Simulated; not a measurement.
B20 (FeSi-type) RuSi

Computed with dielectric-dependent PBE hybrid (plane waves, PAW).

Numerical settings: plane-wave cutoff 460 eV, 6×6×6 k mesh, Fermi–Dirac smearing 0.01 eV, no spin polarisation, scalar-relativistic PAW data made under PBE.

Cell: measured lattice: a = 4.7059 Å, b = 4.7059 Å, c = 4.7059 Å, α = 90.00°, β = 90.00°, γ = 90.00°.

For B20 (FeSi-type) RuSi, the band gap comes out as 0.32 eV and the smallest direct gap on the k points sampled is 0.42 eV. The direct gap at Γ comes out as 1.49 eV.

Measured, for comparison: band gap 0.28 ± 0.03 eV (temperature not stated, no zero-point or thermal correction, resistivity; middle of the range; as tabulated in Tomczak (2018), arXiv:1802.07220).

Note: cell and atoms aren't relaxed at this level (pressure 3.6 GPa).

Spin–orbit coupling is not included.

It cost about 7 core-minutes (a rough figure) of CPU time.
